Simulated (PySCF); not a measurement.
# AlCl (aluminium monochloride) at wB97X-V/STO-6G

Aim: the vertical singlet–triplet gap of AlCl (aluminium monochloride) at wB97X-V/STO-6G, from 2 runs. Input form: a Python script.

Program for the calculation: PySCF 2.14.0.

15 further runs of the same task are left out: 4 that didn't finish, 11 set aside as unsound or not needed.

**1. The structure to begin with**

AlCl: 2 atoms, total charge 0, spin state singlet. As SMILES, `[Al][Cl]`. Geometry: the measured bond length.

Bond lengths: Al1–Cl2 2.130 Å.

**2. The energy at wB97X-V/STO-6G**

Input file input.xyz:

```xyz
2

Al     0.000000     0.000000     0.000000
Cl     0.000000     0.000000     2.130113
```

Input file run.py:

```python
from pyscf import gto, dft

mol = gto.M(
    atom='input.xyz',
    max_memory=1860,
    verbose=4,
    basis='sto-6g',
)

mf = dft.RKS(mol)
mf.xc = 'wb97x-v'
mf.grids.level = 5
mf.nlcgrids.level = 1
mf.conv_tol = 1e-10
mf.kernel()
if not mf.converged:
    mf = mf.newton().run(mf.mo_coeff, mf.mo_occ)

etot = mf.e_tot
print('E(%s) = %.9f' % ('WB97X-V', etot))
```

Command:

```sh
$ OMP_NUM_THREADS=1 python run.py
```

Log:

```text
PySCF version 2.14.0

[INPUT] num. atoms = 2
[INPUT] num. electrons = 30
[INPUT] charge = 0
[INPUT] spin (= nelec alpha-beta = 2S) = 0
[INPUT] symmetry False subgroup None
[INPUT] Mole.unit = angstrom
[INPUT] Symbol           X                Y                Z      unit          X                Y                Z       unit  Magmom
[INPUT]  1 Al     0.000000000000   0.000000000000   0.000000000000 AA    0.000000000000   0.000000000000   0.000000000000 Bohr   0.0
[INPUT]  2 Cl     0.000000000000   0.000000000000   2.130113000000 AA    0.000000000000   0.000000000000   4.025330184376 Bohr   0.0

nuclear repulsion = 54.9023284742734
number of shells = 10
number of NR pGTOs = 108
number of NR cGTOs = 18
basis = sto-6g
ecp = {}

******** <class 'pyscf.dft.rks.RKS'> ********
method = RKS
initial guess = minao
damping factor = 0
level_shift factor = 0
DIIS = <class 'pyscf.scf.diis.CDIIS'>
diis_start_cycle = 1
diis_space = 8
diis_damp = 0
SCF conv_tol = 1e-10
SCF conv_tol_grad = None
SCF max_cycles = 50
direct_scf = True
direct_scf_tol = 1e-13
XC library pyscf.dft.libxc version 7.0.0
    S. Lehtola, C. Steigemann, M. J.T. Oliveira, and M. A.L. Marques.,  SoftwareX 7, 1–5 (2018)
XC functionals = wb97x-v
    N. Mardirossian and M. Head-Gordon.,  Phys. Chem. Chem. Phys. 16, 9904-9924 (2014)
radial grids:
    Treutler-Ahlrichs [JCP 102, 346 (1995); DOI:10.1063/1.469408] (M4) radial grids

becke partition: Becke, JCP 88, 2547 (1988); DOI:10.1063/1.454033
pruning grids: <function nwchem_prune>
grids dens level: 5
symmetrized grids: False
atomic radii adjust function: <function treutler_atomic_radii_adjust>
** Following is NLC and NLC Grids **
NLC functional = wb97x-v
radial grids:
    Treutler-Ahlrichs [JCP 102, 346 (1995); DOI:10.1063/1.469408] (M4) radial grids

becke partition: Becke, JCP 88, 2547 (1988); DOI:10.1063/1.454033
pruning grids: <function nwchem_prune>
grids dens level: 1
symmetrized grids: False
atomic radii adjust function: <function treutler_atomic_radii_adjust>
small_rho_cutoff = 0
Set gradient conv threshold to 1e-05
Initial guess from minao.
tot grids = 86096
tot grids = 12672
init E= -699.563937231713
  HOMO = -0.245385164518598  LUMO = 0.148260461223921  gap/eV = 10.71164
cycle= 1 E= -700.013038981286  delta_E= -0.449  |g|= 0.203  |ddm|= 1.57
  HOMO = -0.212098995140448  LUMO = 0.214677686345556  gap/eV = 11.61319
cycle= 2 E= -700.042779774112  delta_E= -0.0297  |g|= 0.0431  |ddm|= 0.711
  HOMO = -0.211897660254391  LUMO = 0.248241450584644  gap/eV = 12.52102
cycle= 3 E= -700.043397380206  delta_E= -0.000618  |g|= 0.00225  |ddm|= 0.0725
  HOMO = -0.212059586806122  LUMO = 0.249033672194415  gap/eV = 12.54699
cycle= 4 E= -700.043400897725  delta_E= -3.52e-06  |g|= 0.000546  |ddm|= 0.00657
  HOMO = -0.212028515849954  LUMO = 0.248986490351241  gap/eV = 12.54486
cycle= 5 E= -700.043401277118  delta_E= -3.79e-07  |g|= 0.000103  |ddm|= 0.00238
  HOMO = -0.212029192518947  LUMO = 0.248973184637756  gap/eV = 12.54451
cycle= 6 E= -700.043401289604  delta_E= -1.25e-08  |g|= 5.16e-06  |ddm|= 0.000467
  HOMO = -0.212029287895044  LUMO = 0.248974147430433  gap/eV = 12.54454
cycle= 7 E= -700.043401289622  delta_E= -1.8e-11  |g|= 1.29e-07  |ddm|= 1.48e-05
  HOMO = -0.212029263565462  LUMO = 0.248974128602472  gap/eV = 12.54454
Extra cycle  E= -700.043401289623  delta_E= -6.82e-13  |g|= 3.31e-08  |ddm|= 3.71e-07
converged SCF energy = -700.043401289623
E(WB97X-V) = -700.043401290
```

Wall time 6.6 s (1 thread of Arm Neoverse V2, shared host); peak memory 0.17 GiB.

**3. The triplet at the same level**

Input file calc.py:

```python
from pyscf import gto, dft

mol = gto.M(
    atom='''
Al       0.000000       0.000000       0.000000
Cl       0.000000       0.000000       2.130113
''',
    spin=2,
    basis='sto-6g',
    charge=0,
    max_memory=1860,
    verbose=4,
)

mf = dft.UKS(mol, xc='wb97x-v')
mf.grids.level = 5
mf.nlcgrids.level = 1
mf.conv_tol = 1e-10
mf.kernel()
if not mf.converged:
    mf = mf.newton().run(mf.mo_coeff, mf.mo_occ)

etot = mf.e_tot
print('E(%s) = %.9f' % ('WB97X-V', etot))
```

Command:

```sh
$ OMP_NUM_THREADS=1 python calc.py
```

Log:

```text
PySCF version 2.14.0

[INPUT] num. atoms = 2
[INPUT] num. electrons = 30
[INPUT] charge = 0
[INPUT] spin (= nelec alpha-beta = 2S) = 2
[INPUT] symmetry False subgroup None
[INPUT] Mole.unit = angstrom
[INPUT] Symbol           X                Y                Z      unit          X                Y                Z       unit  Magmom
[INPUT]  1 Al     0.000000000000   0.000000000000   0.000000000000 AA    0.000000000000   0.000000000000   0.000000000000 Bohr   0.0
[INPUT]  2 Cl     0.000000000000   0.000000000000   2.130113000000 AA    0.000000000000   0.000000000000   4.025330184376 Bohr   0.0

nuclear repulsion = 54.9023284742734
number of shells = 10
number of NR pGTOs = 108
number of NR cGTOs = 18
basis = sto-6g
ecp = {}

******** <class 'pyscf.dft.uks.UKS'> ********
method = UKS
initial guess = minao
damping factor = 0
level_shift factor = 0
DIIS = <class 'pyscf.scf.diis.CDIIS'>
diis_start_cycle = 1
diis_space = 8
diis_damp = 0
SCF conv_tol = 1e-10
SCF conv_tol_grad = None
SCF max_cycles = 50
direct_scf = True
direct_scf_tol = 1e-13
number electrons alpha = 16  beta = 14
XC library pyscf.dft.libxc version 7.0.0
    S. Lehtola, C. Steigemann, M. J.T. Oliveira, and M. A.L. Marques.,  SoftwareX 7, 1–5 (2018)
XC functionals = wb97x-v
    N. Mardirossian and M. Head-Gordon.,  Phys. Chem. Chem. Phys. 16, 9904-9924 (2014)
radial grids:
    Treutler-Ahlrichs [JCP 102, 346 (1995); DOI:10.1063/1.469408] (M4) radial grids

becke partition: Becke, JCP 88, 2547 (1988); DOI:10.1063/1.454033
pruning grids: <function nwchem_prune>
grids dens level: 5
symmetrized grids: False
atomic radii adjust function: <function treutler_atomic_radii_adjust>
** Following is NLC and NLC Grids **
NLC functional = wb97x-v
radial grids:
    Treutler-Ahlrichs [JCP 102, 346 (1995); DOI:10.1063/1.469408] (M4) radial grids

becke partition: Becke, JCP 88, 2547 (1988); DOI:10.1063/1.454033
pruning grids: <function nwchem_prune>
grids dens level: 1
symmetrized grids: False
atomic radii adjust function: <function treutler_atomic_radii_adjust>
small_rho_cutoff = 0
Set gradient conv threshold to 1e-05
tot grids = 86096
tot grids = 12672
init E= -699.563937231713

[... the frontier-level lines of each cycle are left out ...]



cycle= 1 E= -699.84976784843  delta_E= -0.286  |g|= 0.109  |ddm|= 1.78
cycle= 2 E= -699.867230961401  delta_E= -0.0175  |g|= 0.0262  |ddm|= 0.359
cycle= 3 E= -699.868395516988  delta_E= -0.00116  |g|= 0.0104  |ddm|= 0.0721
cycle= 4 E= -699.868700175894  delta_E= -0.000305  |g|= 0.00311  |ddm|= 0.048
cycle= 5 E= -699.868736738276  delta_E= -3.66e-05  |g|= 0.000894  |ddm|= 0.0186
cycle= 6 E= -699.868739596452  delta_E= -2.86e-06  |g|= 8.63e-05  |ddm|= 0.00607
cycle= 7 E= -699.86873961319  delta_E= -1.67e-08  |g|= 1.13e-05  |ddm|= 0.000388
cycle= 8 E= -699.868739613428  delta_E= -2.38e-10  |g|= 1.52e-06  |ddm|= 4.01e-05
cycle= 9 E= -699.868739613434  delta_E= -5.8e-12  |g|= 3.36e-07  |ddm|= 6.26e-06
Extra cycle  E= -699.868739613434  delta_E= -2.27e-13  |g|= 1.2e-07  |ddm|= 1.08e-06
converged SCF energy = -699.868739613434  <S^2> = 2.0006462  2S+1 = 3.0004307
E(WB97X-V) = -699.868739613
```

It took 8.4 s on 1 thread of Arm Neoverse V2, shared host; peak memory 0.18 GiB.

**4. Results**

Level: wB97X-V/STO-6G.

| quantity | value |
| --- | --- |
| singlet: total energy | -700.04340 Eh |
| singlet: dipole moment | 4.04 D |
| singlet: HOMO energy | -5.77 eV |
| singlet: LUMO energy | 6.77 eV |
| singlet: HOMO–LUMO gap | 12.54 eV |
| triplet: total energy | -699.86874 Eh |
| triplet: dipole moment | 4.67 D |
| triplet: HOMO energy (highest over α and β) | -1.12 eV |
| triplet: LUMO energy (lowest over α and β) | 2.04 eV |
| triplet: ⟨S²⟩ | 2.001 |
| vertical energy of the triplet above the singlet | 4.753 eV |

In words: At this shape the triplet lies 4.75 eV (110 kcal/mol) above the singlet. In a minimal basis such a difference can be off by several eV, whatever the method.
